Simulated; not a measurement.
In r²SCAN (plane waves, PAW), CaI₂ in the CdI2 type structure (P-3m1) relaxes to a = 4.518 Å, c = 7.250 Å. Ca has 6 nearest neighbours from 3.15 Å (octahedral); I has 3 nearest neighbours from 3.15 Å (trigonal pyramidal). Against the elements it lies at -1.87 eV/atom, with no fitted shifts.

The Kohn–Sham gap is 4.15 eV (indirect). The valence maximum lies at Γ and the conduction minimum at M (3 equivalent valleys).

Measured, for comparison: ΔH_f (eV/atom) -1.85 [room temperature; 298 K; as given in Amanda Wang, Ryan Kingsbury, Matthew McDermott et al., Scientific Reports (2021), doi:10.1038/s41598-021-94550-5] against -1.87. The calculation is for a static lattice.

The workflow started from a Materials Project entry (that database holds measured and hypothetical structures alike); the Crystallography Open Database files this formula in space group No. 164, but the cells were not matched. Its standing as an ambient phase is unchecked. The cell was relaxed with r²SCAN under the symmetry of its start; its stability against distortions is not shown here. A crystal of weakly bound layers computed without a dispersion correction: the cell and the soft elastic constants depend strongly on that. The references are the lowest solids computed at this level, not always the standard phases. Scalar-relativistic: spin–orbit coupling is off unless named, which matters more the heavier the elements.

Potentials: the later of the program's two PAW sets.
